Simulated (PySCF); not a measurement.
## CH2ClF: ΔSCF against reference XPS values

What was measured (core binding energies): C 1s of C2 295.04 eV [1]; C 1s of C2 295.04 eV [2]. Sources and the comparison follow the method.

CH2ClF.
Z-matrix (Å and degrees, GFN2-xTB geometry), rows numbered from 1:
```
F 
C   1  1.3501
Cl  2  1.7766  1  109.98
H   2  1.0934  1  108.26  3   118.75
H   2  1.0934  1  108.26  3  -118.75
```

Method used: PySCF, delta-SCF UKS SCAN, pcX-2 on the ionised atom, pcseg-1 elsewhere, spin-free X2C. These are vertical core ionisation energies against the vacuum level, from separate self-consistent calculations with and without the core hole.

```
atom     environment  level  this calculation (eV)  reference (eV)  difference (eV)  source
  C2  sp3 C–F carbon   C 1s                 295.20          295.04            +0.16     [1]
  C2  sp3 C–F carbon   C 1s                 295.20          295.04            +0.16     [2]
```

[1] measured, gas; Thomas, Saethre, Boerve, Bozek, Huttula, Kukk, J. Phys. Chem. A 2004, 108, 4983 (carbon 1s photoelectron spectroscopy of halomethanes) Note: vertical.
[2] measured, gas; Wang, Chong, Molecules 2025, 30, 2887 (The role of exchange energy in modeling core-electron binding energies of strongly polar bonds) Note: vertical.

Q: How well does this level of theory reproduce the measurements here?

A: The one measured value differs by +0.16 eV, too little evidence for a typical error. The calculation is vertical and has no vibrational structure, and measured positions depend on the energy calibration.

Q: What does the calculation give for the levels without a reference value here?

A: F1 F 1s 693.54 eV; Cl3 Cl 1s 2829.27 eV; Cl3 Cl 2p3/2 206.69 eV.

The 2p values aren't plain energy differences: one relaxed spin-free 2p hole is combined with a matrix within the shell (ground-state 2p orbital-energy differences and spin–orbit coupling). 2p3/2, the mean of its two sublevels, lies a third of the splitting below the shell's mean and 2p1/2 two thirds above it; the statistical areas are 2:1. 2p1/2 minus 2p3/2 (ligand field included): Cl 1.65 eV. Isolated species at its GFN2-xTB geometry, gas phase.

On one thread of an x86-64 server, no GPU, shared host, this took 4.1 s of wall time.
